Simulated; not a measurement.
**Question.** Te$_{2}$Pt in space group P-3m1 (No. 164; Te on 2d, Pt on 1a) is relaxed with LDA (plane waves, PAW). What lattice parameters of the conventional cell result?

**Answer.** a = 4.020 Å, c = 5.091 Å.

**Question.** Give the free coordinates with the occupied sites.

**Answer.** In one choice of origin and axes:

```tsv
atom	site	symmetry	x	y	z
Te	2d	3m.	0.3333	0.6667	0.2633
Pt	1a	-3m.	0.0000	0.0000	0.0000
```

**Question.** Is it a metal or does it have a gap at this level?

**Answer.** No gap at this level.

Measured, for comparison: a (Å) 4.026 [temperature not stated; as given in arXiv:2312.15371] against 4.020; c (Å) 5.221 [temperature not stated; as given in arXiv:2312.15371] against 5.091. The calculation is for a static lattice.

Symmetry was held in the LDA relaxation; of distortions, only those at the zone centre were tested. The run is not spin-polarised. A crystal of weakly bound layers computed without a dispersion correction: the cell and the soft elastic constants depend strongly on that. Scalar-relativistic: spin–orbit coupling is off unless named, which matters more the heavier the elements.

Potentials: the earlier of the program's two PAW sets. The files were generated under PBE; for other functionals the program regenerates the frozen cores, and for LDA and PBEsol the local potential too.
